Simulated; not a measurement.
In HSE06 (plane waves, PAW), CsPbI$_{3}$ in the cubic perovskite structure (Pm-3m) relaxes to a = 6.364 Å. Cs has 12 nearest neighbours from 4.50 Å (cuboctahedral); Pb has 6 nearest neighbours from 3.18 Å (octahedral).

The Kohn–Sham gap is 1.91 eV (direct). The valence maximum lies at R and the conduction minimum at R. Gap from HSE06 with spin–orbit coupling: 0.54 eV (at the special points and the edges found without it).

An equation-of-state fit on a 3×3×3 mesh gives a bulk modulus of 15.9 GPa; of the volumes computed there, the lowest in energy is 0.97 times the relaxed one. Bader charges are Cs +0.90, Pb +1.00, I -0.63 e.

Measured, for comparison: a (Å) 6.289 [high temperature; as given in Mikhail O. Nestoklon, Erik Kirstein, Dmitri R. Yakovlev et al., Nano Letters (2023), arXiv:2305.10586] against 6.364. The calculation is for a static lattice.

This is a known high-temperature phase of the composition, computed here at zero pressure and temperature. The cell was relaxed on a 4×4×4 mesh, where its stress vanishes; on the 3×3×3 mesh of the other runs it is under a tension of 0.3 GPa, so the lattice constant still depends on the mesh. Symmetry was held in the HSE06 relaxation; its stability against distortions is not shown here. The hybrid was solved on a coarse mesh, the path and, where they were found, the r²SCAN edge points; its band edges are the extreme levels among these. Spin–orbit coupling is left out wherever it is not named.

Potentials: the later of the program's two PAW sets.
